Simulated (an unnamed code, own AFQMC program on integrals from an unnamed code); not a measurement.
**AlNH (doublet): quantum Monte Carlo beside coupled cluster at distance Al1–N2 = 1.384 Å, cc-pVDZ**

How near does AFQMC come to the top of the ladder for AlNH (doublet)?

Method: cc-pVDZ, frozen cores; program: unnamed code, Gaussian basis, and an in-house AFQMC program on its integrals; all values are calculated.

To be run: PBE (unrestricted); r2SCAN (unrestricted); PBE0 (unrestricted); B3LYP (unrestricted); wB97M-V (unrestricted); B2PLYP (unrestricted); CCSD(T) on UHF; CCSDT(Q) on UHF; Phaseless AFQMC, CISD trial on UHF; Phaseless AFQMC, single-determinant trial on UHF; Free-projection AFQMC, CISD trial on UHF; Phaseless AFQMC, CISD trial on UHF.

13 further runs of the same task are left out: 2 for a known fault of the program, 11 that didn't finish.

**1. The system**

The geometry derives from a PBE0/def2-TZVP stationary point (not a proven minimum). One bond is set to the value named and the two fragments are kept rigid.

3 atoms, charge 0, spin multiplicity 2.

Atoms are counted from 1 here; the program's logs count them from 0.

Bond lengths: Al1–N2 1.384 Å, N2–H3 1.016 Å. Angles: Al1–N2–H3 130.8°.

**2. PBE (unrestricted)**

in.yaml reads:

```yaml
crystal:
  periodic: [false, false, false]
  atoms:
    - {symbol: Al, position_ang: [0.000000, 0.022543, 0.510574]}
    - {symbol: N, position_ang: [0.000000, -0.088451, -0.868968]}
    - {symbol: H, position_ang: [0.000000, 0.625696, -1.592053]}
basis:
  gaussian: {orbitals: cc-pVDZ}
magnetization: {spin_polarized: true, initial_magnetization: 1}
hamiltonian: {xc: {name: PBE}}
output: {orbitals: {seedname: orbitals}}
```

Launch:

```
dft run in.yaml --threads 1 --pin off --events-out ev --progress --plain --max-ram 1382MiB
```

Log:

```text
Functional definition: PBE
  name "PBE"
  cite "Perdew, Burke & Ernzerhof, Phys. Rev. Lett. 77, 3865 (1996) doi:10.1103/PhysRevLett.77.3865"
  parent pbe
  parameter kappa = 0.804
  parameter beta = 0.06672455060314922
  exchange = pbe_x(kappa = kappa, mu = beta*pi^2/3)
  correlation = pbe_c(beta = beta)
362 factors; integrals over basis functions are off by at most 1.1e-3 eV
mean field evaluation 1: about -8074.5928 eV, gradient 6.2e1 eV
mean field evaluation 2: about -7940.0418 eV, gradient 1.2e2 eV
mean field evaluation 4: about -8089.4447 eV, gradient 2.1e1 eV
mean field evaluation 8: about -8092.6444 eV, gradient 1.7e-1 eV
mean field evaluation 16: about -8092.6442 eV, gradient 5.8e-5 eV
mean field evaluation 32: about -8092.6442 eV, gradient 8.8e-6 eV
mean field -8092.64421517 eV, -297.3991895163 hartree, gradient 5.8e-5 eV, S^2 0.754469; 4 other end points of the search recorded, 0 dependent functions left out
reference -8092.64424484 eV, -297.3991906066 hartree; 11, 10 occupied and 26, 27 virtual orbitals, 362 factors
Total energy: -8092.64424484 eV, -297.3991906066 hartree
```

Wall time 1.4 s (1 thread of Arm Neoverse V2, shared host).

From the report: ⟨S²⟩ of the determinant 0.754 (pure doublet: 0.75).

**3. r2SCAN (unrestricted)**

Changes to in.yaml since step 2:

```diff
@@ -9,3 +9,2 @@
 magnetization: {spin_polarized: true, initial_magnetization: 1}
-hamiltonian: {xc: {name: PBE}}
-output: {orbitals: {seedname: orbitals}}
+hamiltonian: {xc: {name: r2SCAN}}
```

The command is unchanged.

Log:

```text
Functional definition: r2SCAN
  name "r2SCAN"
  cite "Furness, Kaplan, Ning, Perdew & Sun, J. Phys. Chem. Lett. 11, 8208 (2020) doi:10.1021/acs.jpclett.0c02405"
  cite "Furness, Kaplan, Ning, Perdew & Sun, J. Phys. Chem. Lett. 11, 9248 (2020) doi:10.1021/acs.jpclett.0c03077"
  parent r2scan
  parameter k0 = 0.174
  parameter k1 = 0.065
  parameter a1 = 4.9479
  exchange = r2scan_x(k0 = k0, k1 = k1, a1 = a1)
  correlation = r2scan_c
362 factors; integrals over basis functions are off by at most 1.1e-3 eV
mean field evaluation 1: about -8081.0173 eV, gradient 5.8e1 eV
mean field evaluation 2: about -7962.8056 eV, gradient 1.1e2 eV
mean field evaluation 4: about -8095.3492 eV, gradient 1.4e1 eV
mean field evaluation 8: about -8096.5783 eV, gradient 2.6e-1 eV
mean field evaluation 16: about -8096.5796 eV, gradient 5.3e-5 eV
mean field -8096.57956837 eV, -297.5438110788 hartree, gradient 5.3e-5 eV, S^2 0.759413; 0 other end points of the search recorded, 0 dependent functions left out
reference -8096.57958117 eV, -297.5438115491 hartree; 11, 10 occupied and 26, 27 virtual orbitals, 362 factors
Total energy: -8096.57958117 eV, -297.5438115491 hartree
```

Wall time 1.5 s (1 thread of Arm Neoverse V2, shared host).

From the report: ⟨S²⟩ of the determinant 0.759 (pure doublet: 0.75).

**4. PBE0 (unrestricted)**

Changes to in.yaml since step 3:

```diff
@@ -9,2 +9,3 @@
 magnetization: {spin_polarized: true, initial_magnetization: 1}
-hamiltonian: {xc: {name: r2SCAN}}
+hamiltonian: {xc: {name: PBE0}}
+output: {orbitals: {seedname: orbitals}}
```

The command is unchanged.

Log:

```text
Functional definition: PBE0
  name "PBE0"
  cite "Adamo & Barone, J. Chem. Phys. 110, 6158 (1999) doi:10.1063/1.478522"
  cite "Perdew, Burke & Ernzerhof, Phys. Rev. Lett. 77, 3865 (1996) doi:10.1103/PhysRevLett.77.3865"
  parent pbe
  parameter a = 0.25
  parameter kappa = 0.804
  parameter beta = 0.06672455060314922
  exchange = (1 - a)*pbe_x(kappa = kappa, mu = beta*pi^2/3) + a*exact_x
  correlation = pbe_c(beta = beta)
362 factors; integrals over basis functions are off by at most 1.1e-3 eV
mean field evaluation 1: about -8079.7760 eV, gradient 5.4e1 eV
mean field evaluation 2: about -7997.4678 eV, gradient 1.0e2 eV
mean field evaluation 4: about -8093.0154 eV, gradient 4.6e0 eV
mean field evaluation 8: about -8093.2171 eV, gradient 2.2e-1 eV
mean field evaluation 16: about -8093.2186 eV, gradient 5.3e-4 eV
mean field -8093.21859625 eV, -297.4202976317 hartree, gradient 3.3e-5 eV, S^2 0.758094; 0 other end points of the search recorded, 0 dependent functions left out
reference -8093.21861854 eV, -297.4202984506 hartree; 11, 10 occupied and 26, 27 virtual orbitals, 362 factors
Total energy: -8093.21861854 eV, -297.4202984506 hartree
```

Run time: 0.87 s. Hardware: 1 thread of Arm Neoverse V2, shared host.

From the report: ⟨S²⟩ of the determinant 0.758 (pure doublet: 0.75).

**5. B3LYP (unrestricted)**

Changes to in.yaml since step 4:

```diff
@@ -9,3 +9,2 @@
 magnetization: {spin_polarized: true, initial_magnetization: 1}
-hamiltonian: {xc: {name: PBE0}}
-output: {orbitals: {seedname: orbitals}}
+hamiltonian: {xc: {name: B3LYP}}
```

The command is unchanged.

Log, cut to the lines that bear on the results:

```text
Functional definition: B3LYP
  name "B3LYP"
  cite "Stephens, Devlin, Chabalowski & Frisch, J. Phys. Chem. 98, 11623 (1994) doi:10.1021/j100096a001"
  cite "Becke, Phys. Rev. A 38, 3098 (1988) doi:10.1103/PhysRevA.38.3098"
  cite "Lee, Yang & Parr, Phys. Rev. B 37, 785 (1988) doi:10.1103/PhysRevB.37.785"
  cite "Vosko, Wilk & Nusair, Can. J. Phys. 58, 1200 (1980) doi:10.1139/p80-159"
[...]
362 factors; integrals over basis functions are off by at most 1.1e-3 eV
[...]
mean field -8098.68638514 eV, -297.6212351672 hartree, gradient 9.4e-6 eV, S^2 0.757071; 2 other end points of the search recorded, 0 dependent functions left out
reference -8098.68656089 eV, -297.6212416259 hartree; 11, 10 occupied and 26, 27 virtual orbitals, 362 factors
Total energy: -8098.68656089 eV, -297.6212416259 hartree
```

Wall time 0.99 s (1 thread of Arm Neoverse V2, shared host).

From the report: ⟨S²⟩ of the determinant 0.757 (pure doublet: 0.75).

**6. wB97M-V (unrestricted)**

Changes to in.yaml since step 5:

```diff
@@ -9,2 +9,3 @@
 magnetization: {spin_polarized: true, initial_magnetization: 1}
-hamiltonian: {xc: {name: B3LYP}}
+hamiltonian: {xc: {name: wB97M-V}}
+output: {orbitals: {seedname: orbitals}}
```

Launched as before.

Log, cut to the lines that bear on the results:

```text
Functional definition: wB97M-V
  name "wB97M-V"
  cite "Mardirossian & Head-Gordon, J. Chem. Phys. 144, 214110 (2016) doi:10.1063/1.4952647"
  cite "Becke, J. Chem. Phys. 107, 8554 (1997) doi:10.1063/1.475007"
  cite "Vydrov & Van Voorhis, J. Chem. Phys. 133, 244103 (2010) doi:10.1063/1.3521275"
  # Of w^i u^j: cxij and so on, Table III.
[...]
  gx(w, u) = 1 - cx + cx01*u + cx10*w
  gss(w, u) = css00 + css04*u^4 + css10*w + css20*w^2 + css43*w^4*u^3
  gos(w, u) = cos00 + cos10*w + (cos20 + cos21*u)*w^2 + (cos60 + cos61*u)*w^6
[...]
      + integral(e_c_pw_mod_opposite_spin*gos(b97_w_opposite, b97_u_opposite)) + vv10(b, c)
362 factors; integrals over basis functions are off by at most 1.1e-3 eV
116 factors; integrals over basis functions are off by at most 1.8e-5 eV
[...]
mean field -8097.13795517 eV, -297.5643314154 hartree, gradient 2.6e-5 eV, S^2 0.754290; 2 other end points of the search recorded, 0 dependent functions left out
reference -8097.13798957 eV, -297.5643326793 hartree; 11, 10 occupied and 26, 27 virtual orbitals, 362 factors
Total energy: -8097.13798957 eV, -297.5643326793 hartree
```

Wall time 3.9 s (1 thread of Arm Neoverse V2, shared host).

From the report: ⟨S²⟩ of the determinant 0.754 (pure doublet: 0.75).

**7. B2PLYP (unrestricted)**

Changes to in.yaml since step 6:

```diff
@@ -9,3 +9,3 @@
 magnetization: {spin_polarized: true, initial_magnetization: 1}
-hamiltonian: {xc: {name: wB97M-V}}
-output: {orbitals: {seedname: orbitals}}
+hamiltonian: {xc: {name: B2PLYP}}
+correlation: {electrons: outside_noble_gas}
```

The command is unchanged.

Log, cut to the lines that bear on the results:

```text
Functional definition: B2PLYP
  name "B2PLYP"
  cite "Grimme, J. Chem. Phys. 124, 034108 (2006) doi:10.1063/1.2148954"
  cite "Becke, Phys. Rev. A 38, 3098 (1988) doi:10.1103/PhysRevA.38.3098"
  cite "Lee, Yang & Parr, Phys. Rev. B 37, 785 (1988) doi:10.1103/PhysRevB.37.785"
[...]
362 factors; integrals over basis functions are off by at most 1.1e-3 eV
[...]
mean field -8091.43393112 eV, -297.3547123976 hartree, gradient 9.3e-6 eV, S^2 0.766508; 6 other end points of the search recorded, 0 dependent functions left out
6 core orbitals not correlated: weight in the atoms' cores, before any rotation towards them, 0.999 or more for the frozen orbitals, at most 0.000 for the correlated occupied ones
reference -8091.43404200 eV, -297.3547164727 hartree; 5, 4 occupied and 26, 27 virtual orbitals, 362 factors
second order -7.44151853 eV of doubles, -0.00000000 eV of singles
Total energy: -8093.44325201 eV, -297.4285535784 hartree
```

Wall time 1.9 s (1 thread of Arm Neoverse V2, shared host).

From the report: ⟨S²⟩ of the determinant 0.767 (pure doublet: 0.75).

**8. CCSD(T) on UHF**

Changes to in.yaml since step 7:

```diff
@@ -9,3 +9,2 @@
 magnetization: {spin_polarized: true, initial_magnetization: 1}
-hamiltonian: {xc: {name: B2PLYP}}
-correlation: {electrons: outside_noble_gas}
+correlation: {method: ccsd_t, electrons: outside_noble_gas, hamiltonian_folder: ham}
```

Launched as before.

Log, cut to the lines that bear on the results:

```text
Functional definition: HF
  name "HF"
  cite "Fock, Z. Phys. 61, 126 (1930) doi:10.1007/BF01340294"
  parent pbe
[...]
362 factors; integrals over basis functions are off by at most 1.1e-3 eV
[...]
mean field -8075.48917673 eV, -296.7687534818 hartree, gradient 1.1e-6 eV, S^2 0.767571; 10 other end points of the search recorded, 0 dependent functions left out
determinant -8075.48917673 eV, -296.7687534818 hartree, with singles and doubles -8081.60025260 eV, -296.9933313778 hartree
determinant -8074.59530590 eV, -296.7359043347 hartree, with singles and doubles -8080.12362944 eV, -296.9390664773 hartree
determinant -8072.32442682 eV, -296.6524510675 hartree, with singles and doubles -8077.00318533 eV, -296.8243922715 hartree
determinant -8072.20954954 eV, -296.6482294054 hartree, with singles and doubles -8077.04245480 eV, -296.8258353980 hartree
6 core orbitals not correlated: weight in the atoms' cores, before any rotation towards them, 0.999 or more for the frozen orbitals, at most 0.000 for the correlated occupied ones
reference -8075.48917673 eV, -296.7687534818 hartree; 5, 4 occupied and 26, 27 virtual orbitals, 362 factors
second order -5.84017470 eV of doubles, -0.00000000 eV of singles
cycle   1  -6.11231863 eV  change   -1.2e-3 eV  update   3.3e-3
[...]
cycle   9  -6.11450590 eV  change    5.0e-6 eV  update   6.7e-6
perturbative correction -0.25342063 eV, -0.0093130365 hartree
Total energy: -8081.85710327 eV, -297.0027704656 hartree
```

Run time: 2.4 s. Hardware: 1 thread of Arm Neoverse V2, shared host.

From the report: ⟨S²⟩ of the determinant 0.768 (pure doublet: 0.75); correlation -6.3679 eV; T1 0.035; largest double amplitude 0.06.

This run also writes the integrals to the folder ham.

**9. CCSDT(Q) on UHF**

Changes to in.yaml since step 8:

```diff
@@ -9,2 +9,2 @@
 magnetization: {spin_polarized: true, initial_magnetization: 1}
-correlation: {method: ccsd_t, electrons: outside_noble_gas, hamiltonian_folder: ham}
+correlation: {method: ccsdt_q, electrons: outside_noble_gas}
```

The command is unchanged.

Log, cut to the lines that bear on the results:

```text
Functional definition: HF
  name "HF"
  cite "Fock, Z. Phys. 61, 126 (1930) doi:10.1007/BF01340294"
  parent pbe
[...]
684 factors; integrals over basis functions are off by at most 1.4e-7 eV
[...]
mean field -8075.48934904 eV, -296.7687598139 hartree, gradient 1.2e-6 eV, S^2 0.767571; 10 other end points of the search recorded, 0 dependent functions left out
determinant -8075.48934904 eV, -296.7687598139 hartree, with singles and doubles -8081.60042824 eV, -296.9933378323 hartree
determinant -8074.59547557 eV, -296.7359105698 hartree, with singles and doubles -8080.12381254 eV, -296.9390732063 hartree
determinant -8072.32460892 eV, -296.6524577598 hartree, with singles and doubles -8077.00336525 eV, -296.8243988833 hartree
determinant -8072.20973517 eV, -296.6482362274 hartree, with singles and doubles -8077.04263754 eV, -296.8258421133 hartree
6 core orbitals not correlated: weight in the atoms' cores, before any rotation towards them, 0.999 or more for the frozen orbitals, at most 0.000 for the correlated occupied ones
reference -8075.48934904 eV, -296.7687598139 hartree; 5, 4 occupied and 26, 27 virtual orbitals, 684 factors
second order -5.84018960 eV of doubles, -0.00000000 eV of singles
cycle   1  -5.80373255 eV  change    3.6e-2 eV  update   1.1e-1
[...]
cycle  21  -6.39019141 eV  change   -2.9e-7 eV  update   9.4e-7
perturbative correction -0.03513803 eV, -0.0012912989 hartree
Total energy: -8081.91467849 eV, -297.0048863159 hartree
```

It took 11 s on 1 thread of Arm Neoverse V2, shared host.

From the report: ⟨S²⟩ of the determinant 0.768 (pure doublet: 0.75); correlation -6.4253 eV; T1 0.038; largest double amplitude 0.07.

(Part 1 of 2 ends here.)
